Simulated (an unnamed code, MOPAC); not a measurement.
Spectroscopic constants of S2, multiplicity 3 (the spin of the measured ground state).

Constants: fifth-degree fit in 1/R to seven points, most abundant isotopes. Runs in def2 and cc sets follow the lowest solution found near the PBE0 minimum.

Frozen-core correlation. CBS: X⁻³ extrapolation of the correlation energy, Hartree–Fock from the larger set. The state reached by PM7 isn't checked; PM7 holds dispersion and hydrogen-bond terms.

Run with the unnamed code with Gaussian orbitals; MOPAC for PM7 (differences of heats of formation).

D_e counts from each atom's lowest state at the same level, without counterpoise or zero-point energy.

| level | r_e (Å) | ω_e (cm⁻¹) | ω_e x_e (cm⁻¹) | D_e (eV) |
|---|---|---|---|---|
| PM7 | 1.823 | (withheld) | 1.3 | - |
| PBE/def2-TZVPP | 1.912 | 702 | 2.6 | 5.00 |
| BHLYP/def2-TZVPP | 1.878 | 770 | 2.4 | 4.02 |
| wB97X-V/def2-TZVPP | 1.877 | 783 | 2.3 | 4.56 |
| wB97M-V/def2-TZVPP | 1.884 | 763 | 2.3 | 4.56 |
| CCSD/aug-cc-pV(Q+d)Z | 1.886 | 755 | 2.6 | 4.06 |
| CCSD(T)/aug-cc-pV(T+d)Z | 1.906 | 716 | 2.7 | 4.18 |
| CCSD(T)/CBS(aug-cc-pV(T+d)Z, aug-cc-pV(Q+d)Z) | (withheld) | (withheld) | 2.8 | - |

Problem. Fill in the missing entries.

Solution. 
- CCSD(T)/CBS(aug-cc-pV(T+d)Z, aug-cc-pV(Q+d)Z), r_e (Å): 1.892
- CCSD(T)/CBS(aug-cc-pV(T+d)Z, aug-cc-pV(Q+d)Z), ω_e (cm⁻¹): 734
- PM7, ω_e (cm⁻¹): 680

Measured for the ground state: r_e 1.8892 Å [Huber and Herzberg (1979), NIST Chemistry WebBook]. ω_e 725.71 cm-1, ω_e x_e 2.8582 cm-1, B_e 0.2954 cm-1, α_e 0.0015975 cm-1 [Irikura, J. Phys. Chem. Ref. Data 36, 389 (2007)]. D_0 4.369 eV [from 0 K enthalpies of formation in NIST CCCBDB].
